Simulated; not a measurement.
According to the unnamed program at the PBEsol level (PAW), BeO in the wurtzite structure (P6_3mc) relaxes to a = 2.693 Å, c = 4.373 Å. Be has 4 nearest neighbours from 1.64 Å (tetrahedral); O has 4 nearest neighbours from 1.64 Å (tetrahedral). Against the elements it lies at -2.78 eV/atom, with no fitted shifts.

The Kohn–Sham gap is 7.51 eV (direct). The valence maximum lies at Γ and the conduction minimum at Γ. HSE06 on the same cell gives 9.55 eV. The electron mass is 0.54, 0.61, 0.61 mₑ (principal values). The hole mass is 0.38, 3.4, 3.4 mₑ (principal values).

An equation-of-state fit gives a bulk modulus of 218 GPa. The relaxed-ion elastic constants in GPa are C11 = 437, C12 = 125, C13 = 89.7, C33 = 475, C44 = 138. The elastic constants imply a Debye temperature near 1240 K. Perturbation theory gives ε∞ = 3.11 (xx = yy), 3.17 (zz). Letting the ions move raises it to ε0 = 6.82 (xx = yy), 7.63 (zz). Born charges are Be +1.81, O -1.81 e. The phonon dispersion is stable (no imaginary branch). Without the LO–TO term the highest mode at Γ lies at 871 cm⁻¹.

Measured, for comparison: gap (eV) 11.29 [Γ/Γ; static lattice; as given in Anna Miglio, Véronique Brousseau-Couture, Emile Godbout et al., npj Computational Materials (2020), arXiv:2011.12765] against 7.51; HSE06 9.55; ε∞ 2.95 [temperature not stated; as given in Jiangang He, Cesare Franchini, Journal of Physics Condensed Matter (2017), arXiv:1706.08159] against 3.13; K_Hill (GPa) 224 [temperature not stated; as given in Cormac Toher, Corey Oses, Jose J. Plata et al., Physical Review Materials (2017), arXiv:1611.05714] against 218. The calculation is for a static lattice.

Symmetry was held in the PBEsol relaxation. The references are the lowest solids computed at this level, not always the standard phases (solids in place of the gases).

Potentials: the earlier of the program's two PAW sets. The files were generated under PBE; for other functionals the program regenerates the frozen cores, and for LDA and PBEsol the local potential too.
